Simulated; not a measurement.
HgSe (zinc blende, space group No. 216), plane-wave PAW LDA, all energies at zero smearing, with the estimated change up to a 700 eV cutoff added, with one set of potentials and settings (totals compare only within such a set). Cell of 2 atoms (1 Se, 1 Hg): -18906.063 eV.

```
element              reference phase  E (eV/atom)
-------  ---------------------------  -----------
Se       P3_121, 3 atoms in the cell   -5383.2604
Hg         C2/m, 1 atoms in the cell  -13522.4424
```

Formation energy per atom, worked out: (-18906.063 − 1×(-5383.2604) − 1×(-13522.4424))/2 = -0.180 eV/atom (-17 kJ per mol of atoms), at 0 K, without zero-point energy or fitted corrections.

Measured, for comparison: ΔH_f (eV/atom) -0.24 [room temperature; 298 K; as given in Yubo Zhang, Daniil A. Kitchaev, Julia Yang et al., npj Computational Materials (2018), doi:10.1038/s41524-018-0065-z] against -0.18. The calculation is for a static lattice.

Space group F-43m (zinc blende). The cell was relaxed with LDA under the symmetry of its start; phonons on a q-mesh show no instability. The references are the lowest solids computed at this level, not always the standard phases. Spin–orbit coupling is left out wherever it is not named.

Potentials: the later of the program's two PAW sets.
